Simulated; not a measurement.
**BH2 (doublet): inputs that go wrong at distance B1–H2 = 1.487 Å**

3 inputs are run for BH2 (doublet) as typed; the log has to tell whether the result can be used and what must change.

Method: the settings change from run to run; program: unnamed code, Gaussian basis.

15 further runs of the same task are left out: 11 that didn't finish, 4 set aside as unsound or not needed.

## (1) The system

The geometry derives from a PBE0/def2-TZVP stationary point (not a proven minimum). One bond is set to the value named and the two fragments are kept rigid.

3 atoms, charge 0, spin multiplicity 2.

Atoms are counted from 1 here; the program's logs count them from 0.

Bond lengths: B1–H3 1.191 Å.

## (2) Input 1

Contents of in.yaml:

```yaml
crystal:
  periodic: [false, false, false]
  atoms:
    - {symbol: B, position_ang: [0.000000, -0.089937, 0.021010]}
    - {symbol: H, position_ang: [0.000000, 0.545517, -1.323373]}
    - {symbol: H, position_ang: [0.000000, 0.419136, 1.098018]}
basis:
  gaussian: {orbitals: "6-31G*"}
magnetization: {spin_polarized: false, initial_magnetization: 1}
hamiltonian: {pseudopotentials: {relativity: none}}
correlation: {method: fic_mrcisd_q_relaxed, electrons: outside_noble_gas, active_space: {window: {electrons: 3, orbitals: 2}, states: [{multiplicity: 2, weights: [1, 1, 1, 1]}], root: 1}}
```

Launch:

```
dft run in.yaml --threads 1 --pin off --events-out ev --progress --plain --max-ram 2393MiB
```

Standard output:

```text
Functional definition: HF
  name "HF"
  cite "Fock, Z. Phys. 61, 126 (1930) doi:10.1007/BF01340294"
  parent pbe
  exchange = exact_x
  correlation = 0
331 factors; integrals over basis functions are off by at most 1.7e-7 eV
mean field evaluation 1: about -699.0863 eV, gradient 8.8e0 eV
mean field evaluation 2: about -699.0861 eV, gradient 8.8e0 eV
mean field evaluation 4: about -699.8791 eV, gradient 5.8e-1 eV
mean field evaluation 8: about -699.8830 eV, gradient 6.6e-4 eV
mean field evaluation 16: about -699.8811 eV, gradient 3.1e-1 eV
mean field -699.88297614 eV, -25.7202249753 hartree, gradient 5.8e-6 eV, S^2 0.750000; 2 other end points of the search recorded, 0 dependent functions left out
reference -699.88297614 eV, -25.7202249753 hartree; 4, 3 occupied and 15, 16 virtual orbitals, 331 factors
Error: 4 states are sought, and the space of determinants holds 2 states of this symmetry and spin
```

Run time: 0.09 s. Hardware: 1 thread of Arm Neoverse V2, shared host.

What is wrong: The run stopped with an error. It says: «4 states are sought, and the space of determinants holds 2 states of this symmetry and spin». Cure: ask for fewer states or enlarge the space.

## (3) Input 2

Contents of in.yaml:

```yaml
crystal:
  periodic: [false, false, false]
  atoms:
    - {symbol: B, position_ang: [0.000000, -0.089937, 0.021010]}
    - {symbol: H, position_ang: [0.000000, 0.545517, -1.323373]}
    - {symbol: H, position_ang: [0.000000, 0.419136, 1.098018]}
basis:
  gaussian: {orbitals: "6-31++G**"}
magnetization: {spin_polarized: false, initial_magnetization: 1}
correlation: {method: fic_mrcisd_q, electrons: outside_noble_gas, active_space: {window: {electrons: 3, orbitals: 3}, states: [{multiplicity: 2, weights: [1, 1]}], root: 5}}
```

The command is unchanged.

Standard output:

```text
Error: the active space averages no state 5, counted from zero
```

It took 0.03 s on 1 thread of Arm Neoverse V2, shared host.

What is wrong: The run was refused. The root asked for lies beyond the states averaged. Fix: average more states or name a lower root.

## (4) Input 3

Contents of in.yaml:

```yaml
crystal:
  periodic: [false, false, false]
  atoms:
    - {symbol: B, position_ang: [0.300000, 0.545517, -1.323373]}
    - {symbol: H, position_ang: [0.000000, 0.545517, -1.323373]}
    - {symbol: H, position_ang: [0.000000, 0.419136, 1.098018]}
basis:
  gaussian: {orbitals: def2-SVP}
magnetization: {spin_polarized: false, initial_magnetization: 1}
correlation: {method: fic_mrcisd_q, electrons: outside_noble_gas, active_space: {window: {electrons: 5, orbitals: 5}, states: [{multiplicity: 2, weights: [1, 0.5, 1, 1]}], root: 3}}
scf: {lower_state_search: off}
```

Launched as before.

Standard output, shortened:

```text
Functional definition: HF
  name "HF"
  cite "Fock, Z. Phys. 61, 126 (1930) doi:10.1007/BF01340294"
  parent pbe
[...]
374 factors; integrals over basis functions are off by at most 1.7e-7 eV
[...]
a density is far from that of the atoms, so the factors are made again for it
388 factors; integrals over basis functions are off by at most 1.8e-7 eV
[...]
mean field -607.81571732 eV, -22.3368156194 hartree, gradient 3.8e-6 eV, S^2 0.750000; 1 other end points of the search recorded, 0 dependent functions left out
reference -607.81571732 eV, -22.3368156194 hartree; 4, 3 occupied and 20, 21 virtual orbitals, 388 factors
state -609.06534624 eV, -22.3827386350 hartree
state -608.54320965 eV, -22.3635504691 hartree
state -608.53778075 eV, -22.3633509607 hartree
state -606.28374993 eV, -22.2805168560 hartree
[...]
contracted CI cycle   4: correlation -1.72704227 eV, -0.0634676328 hartree, residual 1.02e-1 eV
contracted CI cycle   5: correlation -1.72723085 eV, -0.0634745629 hartree, residual 2.73e-2 eV
contracted CI cycle   6: correlation -1.72724241 eV, -0.0634749877 hartree, residual 5.68e-3 eV
contracted CI cycle   7: correlation -1.72724289 eV, -0.0634750055 hartree, residual 1.20e-3 eV
contracted CI cycle   8: correlation -1.72724292 eV, -0.0634750064 hartree, residual 2.94e-4 eV
state -606.28374993 eV, -22.2805168560 hartree; corrected -608.06985419 eV, -22.3461549769 hartree
an earlier search ended where averaged states of different weights were degenerate, so these states were given the mean of their weights and the orbitals were optimised with it; in the result, neighbours among these states lie up to 5.4e-3 eV apart
Total energy: -608.06985419 eV, -22.3461549769 hartree
Checks for a lower state left out: stability, starts, cluster_reference, orbital_swaps, neighbouring_geometries, increment
```

Wall time 0.87 s (1 thread of Arm Neoverse V2, shared host).

**Diagnosis.** The run converged, which proves nothing about the input. One atom lies on top of another. The shortest distance is 0.30 Å, against 1.19 Å in the geometry of step 1. Its energy belongs to another geometry. To mend it, restore its position.

## (5) Summary

| input | level | ended | cause | time |
| --- | --- | --- | --- | --- |
| 1 | MRCISD+Q(relaxed)(3,2)/6-31G* | stopped by an error | 4 states are sought, and the space of determinants holds 2 states of this symmetry and spin | 0.09 s |
| 2 | MRCISD+Q(3,3)/6-31++G** | refused | the root asked for lies beyond the states averaged | 0.03 s |
| 3 | MRCISD+Q(5,5)/def2-SVP | converged | one atom lies on top of another | 0.87 s |

1 stopped by an error, 1 refused, 1 converged. The input that converges on a wrong geometry or spin is the dangerous one: no error points at it, so geometry and ⟨S²⟩ have to be checked.
